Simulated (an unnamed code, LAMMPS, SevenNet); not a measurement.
**Ladder of methods for the elastic constant C33 of 2H MoS₂**

Reference value: 52 GPa (measured, temperature not stated, not corrected to a static lattice; as tabulated in Guerrero et al. (2021), arXiv:2010.02198).

| level (code) | value (GPa) | cell (Å³/atom) | difference (%) |
|---|---|---|---|
| REBO MoS.rebomos (LAMMPS) | 36.8 | 17.62 | -29 |
| SevenNet-l3i5 | 4.15 | 21.52 | -92 |
| LDA (unnamed code) | 52.6 | 16.99 | +1.2 |
| PBEsol (unnamed code) | 21.1 | 17.92 | -59 |

Leaving aside REBO MoS.rebomos (such potentials are often fitted to it), SevenNet-l3i5 (doubt noted below): The reference's temperature isn't stated, so close values are not ranked against it. Off by more than 25 %, or 35 % on the side where a correction would as a rule narrow the miss (bounds picked here): PBEsol (-59 %).

The measured value isn't corrected to a static lattice, so vibrations enter the comparison. A static lattice is as a rule stiffer than a warm one, by over a tenth in soft solids. The crystal itself was run without spin with LDA, PBEsol; a magnetic state was not tried in these runs. SevenNet-l3i5: its layers lie much further apart than in the first-principles cells (c is 14.66 Å, against 12.08 Å with LDA and 12.58 Å with PBEsol), so they hardly resist being pressed together. It was trained on PBE and PBE+U data, and PBE lacks the dispersion that binds the layers. LDA: LDA has no dispersion term either, though it tends to give short spacings of layers, chains or molecules. PBEsol: the cell comes from a level without a dispersion term, which matters for the spacing of layers, chains or molecules. Each level is taken at its own relaxed cell. The unnamed code's density-functional and Hartree–Fock values are scalar-relativistic unless marked +SOC, with PAW data made under PBE.

Empirical potentials (REBO MoS.rebomos) are fitted to chosen data: where that held the value shown, agreement is built in, and what lay outside the fit can be far off. Machine-learned potentials (SevenNet-l3i5) are trained on DFT data: a solid inside that data is no test of them.

Differences are worked out from the printed values.

The unnamed code is an electronic-structure program.
